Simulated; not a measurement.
According to the unnamed program at the r²SCAN level (PAW), KTaO₃ in the cubic perovskite structure (Pm-3m) relaxes to a = 3.990 Å. K has 12 nearest neighbours from 2.82 Å (cuboctahedral); Ta has 6 nearest neighbours from 2.00 Å (octahedral). Its formation energy from the elements is -280 kJ/mol of atoms, with no fitted shifts.

It is gapped at this level: 2.63 eV (indirect). The valence maximum lies at R and the conduction minimum at Γ. The screened hybrid HSE06 puts the gap at 3.57 eV. Gap from r²SCAN with spin–orbit coupling: 2.48 eV.

The bulk modulus is 209 GPa. Bader charges are K +0.84, Ta +3.04, O -1.29 e.

Measured, for comparison: gap (eV) 3.64 [indirect; temperature not stated; as given in Burak Himmetoglu, Anderson Janotti, Journal of Physics Condensed Matter (2016), arXiv:1601.06205] against 2.63 (2.48 with spin–orbit coupling); HSE06 3.57; B₀ (GPa) 220 [temperature not stated; as given in S. Tinte, M. G. Stachiotti, C. O. Rodriguez et al., Physical review. B, Condensed matter (1998), arXiv:cond-mat/9809379] against 209. The calculation is for a static lattice.

The r²SCAN relaxation kept the symmetry of its start. The run is not spin-polarised. The references are the lowest solids computed at this level, not always the standard phases (solids in place of the gases). Scalar-relativistic: spin–orbit coupling is off unless named, which matters more the heavier the elements.

Potentials: the later of the program's two PAW sets.
